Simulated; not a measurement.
# SiH₃ (doublet): one geometry, many settings at a displaced geometry (v1)

What do other methods and options give for SiH₃ (doublet) at this geometry, and how long do they take?

Computed with an electronic-structure code, Gaussian basis. Level: the settings change from run to run.

21 further runs of the same task are left out: 10 that didn't finish, 11 set aside as unsound or not needed.

## Step 1: The system

The geometry is a PBE0/def2-TZVP stationary point (not a proven minimum) with its atoms shifted at random (size 0.040 Å).

4 atoms, charge 0, spin multiplicity 2.

Atoms are counted from 1 here; the program's logs count them from 0.

Bond lengths: Si1–H2 1.482 Å, Si1–H3 1.485 Å, Si1–H4 1.522 Å. Angles: H2–Si1–H3 110.8°, H2–Si1–H4 112.8°, H3–Si1–H4 113.7°.

## Step 2: MRCISD+Q(3,2)/6-31G

Input file in.yaml:

```yaml
crystal:
  periodic: [false, false, false]
  atoms:
    - {symbol: Si, position_ang: [0.000393, -0.000301, -0.040857]}
    - {symbol: H, position_ang: [1.414817, -0.001789, 0.400844]}
    - {symbol: H, position_ang: [-0.673625, 1.262946, 0.352142]}
    - {symbol: H, position_ang: [-0.752131, -1.252768, 0.385475]}
basis:
  gaussian: {orbitals: 6-31G}
magnetization: {spin_polarized: false, initial_magnetization: 1}
correlation: {method: fic_mrcisd_q, electrons: outside_noble_gas, active_space: {window: {electrons: 3, orbitals: 2}}}
scf: {lower_state_search: full}
```

On the command line:

```console
dft run in.yaml --threads 1 --pin off --events-out ev --progress --plain --max-ram 2393MiB
```

Log, cut to the lines that bear on the results:

```text
Functional definition: HF
  name "HF"
  cite "Fock, Z. Phys. 61, 126 (1930) doi:10.1007/BF01340294"
  parent pbe
[...]
236 factors; integrals over basis functions are off by at most 1.9e-4 eV
[...]
mean field -7906.68812799 eV, -290.5654293579 hartree, gradient 9.5e-7 eV, S^2 0.750000; 3 other end points of the search recorded, 0 dependent functions left out
reference -7906.68812799 eV, -290.5654293579 hartree; 9, 8 occupied and 10, 11 virtual orbitals, 236 factors
state -7906.68812799 eV, -290.5654293579 hartree
contracted CI cycle   1: correlation 0.00000000 eV, 0.0000000000 hartree, residual 8.94e0 eV
contracted CI cycle   2: correlation -1.77809119 eV, -0.0653436459 hartree, residual 1.46e0 eV
contracted CI cycle   3: correlation -1.84146938 eV, -0.0676727517 hartree, residual 3.66e-1 eV
contracted CI cycle   4: correlation -1.84484497 eV, -0.0677968020 hartree, residual 8.87e-2 eV
contracted CI cycle   5: correlation -1.84505451 eV, -0.0678045024 hartree, residual 2.37e-2 eV
contracted CI cycle   6: correlation -1.84506702 eV, -0.0678049622 hartree, residual 5.63e-3 eV
contracted CI cycle   7: correlation -1.84506787 eV, -0.0678049934 hartree, residual 1.56e-3 eV
contracted CI cycle   8: correlation -1.84506793 eV, -0.0678049958 hartree, residual 4.43e-4 eV
state -7906.68812799 eV, -290.5654293579 hartree; corrected -7908.62952011 eV, -290.6367742023 hartree
WARN: 1 active orbitals are nearly empty or full. The corrections depend on them more than the energy does, and are more stable in an active space without them
Total energy: -7908.62952011 eV, -290.6367742023 hartree
```

It took 0.24 s on 1 thread of Intel Xeon Platinum 8488C, shared host.

From the report: 2 determinants; active occupations 2.00, 1.00. 

## Step 3: CASCI(1,7)/def2-SVP

in.yaml: that of step 2 with these lines changed.

```diff
@@ -8,5 +8,5 @@
 basis:
-  gaussian: {orbitals: 6-31G}
+  gaussian: {orbitals: def2-SVP}
 magnetization: {spin_polarized: false, initial_magnetization: 1}
-correlation: {method: fic_mrcisd_q, electrons: outside_noble_gas, active_space: {window: {electrons: 3, orbitals: 2}}}
-scf: {lower_state_search: full}
+correlation: {active_space: {window: {electrons: 1, orbitals: 7}, fixed_orbitals: true}}
+scf: {lower_state_search: off}
```

Launched as before.

Log:

```text
Functional definition: HF
  name "HF"
  cite "Fock, Z. Phys. 61, 126 (1930) doi:10.1007/BF01340294"
  parent pbe
  exchange = exact_x
  correlation = 0
these checks for a lower state are left out or cut short: stability, starts, cluster_reference, orbital_swaps, neighbouring_geometries, increment
325 factors; integrals over basis functions are off by at most 9.0e-4 eV
mean field evaluation 1: about -7905.2134 eV, gradient 8.6e0 eV
mean field evaluation 2: about -7905.2135 eV, gradient 8.6e0 eV
mean field evaluation 4: about -7905.7661 eV, gradient 4.5e-1 eV
mean field evaluation 8: about -7905.7688 eV, gradient 3.2e-6 eV
mean field -7905.76876576 eV, -290.5316434192 hartree, gradient 4.6e-6 eV, S^2 0.750000; 0 other end points of the search recorded, 0 dependent functions left out
reference -7905.76876576 eV, -290.5316434192 hartree; 9, 8 occupied and 24, 25 virtual orbitals, 325 factors
state -7905.76876576 eV, -290.5316434192 hartree
Total energy: -7905.76876576 eV, -290.5316434192 hartree
Checks for a lower state left out: stability, starts, cluster_reference, orbital_swaps, neighbouring_geometries, increment
```

It took 0.09 s on 1 thread of Intel Xeon Platinum 8488C, shared host.

From the report: 7 determinants; active occupations 1.00, 0.00, 0.00, 0.00, 0.00, 0.00, 0.00. With so small a space the active step adds no correlation: the energy is the mean field's.

## Step 4: CASSCF(7,7)/cc-pVDZ

in.yaml: that of step 3 with these lines changed.

```diff
@@ -8,5 +8,4 @@
 basis:
-  gaussian: {orbitals: def2-SVP}
+  gaussian: {orbitals: cc-pVDZ}
 magnetization: {spin_polarized: false, initial_magnetization: 1}
-correlation: {active_space: {window: {electrons: 1, orbitals: 7}, fixed_orbitals: true}}
-scf: {lower_state_search: off}
+correlation: {active_space: {window: {electrons: 7, orbitals: 7}}}
```

Launched as before.

Log:

```text
Functional definition: HF
  name "HF"
  cite "Fock, Z. Phys. 61, 126 (1930) doi:10.1007/BF01340294"
  parent pbe
  exchange = exact_x
  correlation = 0
311 factors; integrals over basis functions are off by at most 1.1e-3 eV
mean field evaluation 1: about -7907.6710 eV, gradient 8.5e0 eV
mean field evaluation 2: about -7907.6720 eV, gradient 8.5e0 eV
mean field evaluation 4: about -7908.2449 eV, gradient 4.5e-1 eV
mean field evaluation 8: about -7908.2480 eV, gradient 5.0e-4 eV
mean field -7908.24796677 eV, -290.6227523758 hartree, gradient 1.2e-6 eV, S^2 0.750000; 0 other end points of the search recorded, 0 dependent functions left out
reference -7908.24796677 eV, -290.6227523758 hartree; 9, 8 occupied and 24, 25 virtual orbitals, 311 factors
state -7909.43973211 eV, -290.6665489443 hartree
Total energy: -7909.43973211 eV, -290.6665489443 hartree
```

Wall time 1.6 s (1 thread of Intel Xeon Platinum 8488C, shared host).

From the report: 1,225 determinants; active occupations 1.98, 1.97, 1.97, 1.00, 0.03, 0.02, 0.02.

## Step 5: CCSDT(Q) on UHF/def2-mTZVP

in.yaml: that of step 4 with these lines changed.

```diff
@@ -8,4 +8,4 @@
 basis:
-  gaussian: {orbitals: cc-pVDZ}
-magnetization: {spin_polarized: false, initial_magnetization: 1}
-correlation: {active_space: {window: {electrons: 7, orbitals: 7}}}
+  gaussian: {orbitals: def2-mTZVP}
+magnetization: {spin_polarized: true, initial_magnetization: 1}
+correlation: {method: ccsdt_q, electrons: outside_noble_gas, diis_vectors: 4}
```

The command is unchanged.

Log:

```text
Functional definition: HF
  name "HF"
  cite "Fock, Z. Phys. 61, 126 (1930) doi:10.1007/BF01340294"
  parent pbe
  exchange = exact_x
  correlation = 0
510 factors; integrals over basis functions are off by at most 2.6e-7 eV
mean field evaluation 1: about -7907.6102 eV, gradient 6.8e0 eV
mean field evaluation 2: about -7907.6102 eV, gradient 6.8e0 eV
mean field evaluation 4: about -7908.2116 eV, gradient 4.8e-1 eV
mean field evaluation 8: about -7908.2166 eV, gradient 2.1e-3 eV
mean field evaluation 16: about -7908.2169 eV, gradient 3.2e-2 eV
mean field -7908.21664026 eV, -290.6216011479 hartree, gradient 2.1e-6 eV, S^2 0.754504; 1 other end points of the search recorded, 0 dependent functions left out
5 core orbitals not correlated: weight in the atoms' cores, before any rotation towards them, 1.000 or more for the frozen orbitals, at most 0.000 for the correlated occupied ones
reference -7908.21664026 eV, -290.6216011479 hartree; 4, 3 occupied and 22, 23 virtual orbitals, 510 factors
second order -1.88932909 eV of doubles, -0.00000000 eV of singles
cycle   1  -2.28773974 eV  change   -4.0e-1 eV  update   5.6e-2
cycle   2  -2.53656478 eV  change   -2.5e-1 eV  update   2.5e-2
cycle   3  -2.55473804 eV  change   -1.8e-2 eV  update   6.8e-3
cycle   4  -2.55741707 eV  change   -2.7e-3 eV  update   2.8e-3
cycle   5  -2.55655124 eV  change    8.7e-4 eV  update   1.0e-3
cycle   6  -2.55663069 eV  change   -7.9e-5 eV  update   3.9e-4
cycle   7  -2.55692412 eV  change   -2.9e-4 eV  update   1.6e-4
cycle   8  -2.55691100 eV  change    1.3e-5 eV  update   5.1e-5
cycle   9  -2.55690128 eV  change    9.7e-6 eV  update   2.1e-5
cycle  10  -2.55688088 eV  change    2.0e-5 eV  update   7.8e-6
cycle  11  -2.55687799 eV  change    2.9e-6 eV  update   2.8e-6
cycle  12  -2.55687566 eV  change    2.3e-6 eV  update   1.2e-6
cycle  13  -2.55687539 eV  change    2.7e-7 eV  update   5.3e-7
perturbative correction -0.00051212 eV, -0.0000188199 hartree
Total energy: -7910.77402777 eV, -290.7155834053 hartree
```

It took 1.9 s on 1 thread of Intel Xeon Platinum 8488C, shared host.

From the report: ⟨S²⟩ of the determinant 0.755 (pure doublet: 0.75); correlation -2.5574 eV; T1 0.013; largest double amplitude 0.03.

## Step 6: MRCISD+Q(5,8)/6-31G

in.yaml: that of step 5 with these lines changed.

```diff
@@ -8,4 +8,4 @@
 basis:
-  gaussian: {orbitals: def2-mTZVP}
-magnetization: {spin_polarized: true, initial_magnetization: 1}
-correlation: {method: ccsdt_q, electrons: outside_noble_gas, diis_vectors: 4}
+  gaussian: {orbitals: 6-31G}
+magnetization: {spin_polarized: false, initial_magnetization: 1}
+correlation: {method: fic_mrcisd_q, electrons: outside_noble_gas, active_space: {window: {electrons: 5, orbitals: 8}}}
```

The command is unchanged.

Log, cut to the lines that bear on the results:

```text
Functional definition: HF
  name "HF"
  cite "Fock, Z. Phys. 61, 126 (1930) doi:10.1007/BF01340294"
  parent pbe
[...]
236 factors; integrals over basis functions are off by at most 1.9e-4 eV
[...]
mean field -7906.68812799 eV, -290.5654293579 hartree, gradient 9.5e-7 eV, S^2 0.750000; 0 other end points of the search recorded, 0 dependent functions left out
reference -7906.68812799 eV, -290.5654293579 hartree; 9, 8 occupied and 10, 11 virtual orbitals, 236 factors
state -7907.81482094 eV, -290.6068345602 hartree
contracted CI cycle   1: correlation 0.00000000 eV, 0.0000000000 hartree, residual 5.67e0 eV
contracted CI cycle   2: correlation -0.74674406 eV, -0.0274423380 hartree, residual 1.18e0 eV
contracted CI cycle   3: correlation -0.78552265 eV, -0.0288674248 hartree, residual 3.79e-1 eV
contracted CI cycle   4: correlation -0.78869977 eV, -0.0289841819 hartree, residual 1.09e-1 eV
contracted CI cycle   5: correlation -0.78893688 eV, -0.0289928955 hartree, residual 3.46e-2 eV
contracted CI cycle   6: correlation -0.78896123 eV, -0.0289937906 hartree, residual 1.18e-2 eV
contracted CI cycle   7: correlation -0.78896433 eV, -0.0289939043 hartree, residual 4.06e-3 eV
contracted CI cycle   8: correlation -0.78896471 eV, -0.0289939181 hartree, residual 1.43e-3 eV
contracted CI cycle   9: correlation -0.78896474 eV, -0.0289939196 hartree, residual 5.16e-4 eV
state -7907.81482094 eV, -290.6068345602 hartree; corrected -7908.62236918 eV, -290.6365114107 hartree
Total energy: -7908.62236918 eV, -290.6365114107 hartree
```

It took 5 s on 1 thread of Intel Xeon Platinum 8488C, shared host; peak memory 0.27 GiB.

From the report: 1,568 determinants; active occupations 1.97, 1.97, 1.00, 0.03, 0.02, 0.00, 0.00, 0.00.

## Step 7: CASCI(5,3)/STO-3G

in.yaml: that of step 6 with these lines changed.

```diff
@@ -8,4 +8,5 @@
 basis:
-  gaussian: {orbitals: 6-31G}
+  gaussian: {orbitals: STO-3G}
 magnetization: {spin_polarized: false, initial_magnetization: 1}
-correlation: {method: fic_mrcisd_q, electrons: outside_noble_gas, active_space: {window: {electrons: 5, orbitals: 8}}}
+correlation: {active_space: {window: {electrons: 5, orbitals: 3}, fixed_orbitals: true}}
+accuracy: high
```

The command is unchanged.

Log:

```text
Functional definition: HF
  name "HF"
  cite "Fock, Z. Phys. 61, 126 (1930) doi:10.1007/BF01340294"
  parent pbe
  exchange = exact_x
  correlation = 0
181 factors; integrals over basis functions are off by at most 8.2e-9 eV
mean field evaluation 1: about -7816.6124 eV, gradient 5.5e0 eV
mean field evaluation 2: about -7816.6114 eV, gradient 5.5e0 eV
mean field evaluation 4: about -7816.9253 eV, gradient 1.4e-1 eV
mean field evaluation 8: about -7816.9251 eV, gradient 1.1e-5 eV
mean field -7816.92513857 eV, -287.2667003404 hartree, gradient 2.0e-8 eV, S^2 0.750000; 0 other end points of the search recorded, 0 dependent functions left out
reference -7816.92513857 eV, -287.2667003404 hartree; 9, 8 occupied and 3, 4 virtual orbitals, 181 factors
state -7816.92513857 eV, -287.2667003404 hartree
Total energy: -7816.92513857 eV, -287.2667003404 hartree
```

Run time: 0.09 s. Hardware: 1 thread of Intel Xeon Platinum 8488C, shared host.

From the report: 3 determinants; active occupations 2.00, 2.00, 1.00. With so small a space the active step adds no correlation: the energy is the mean field's.

[end of part 1 of 2]
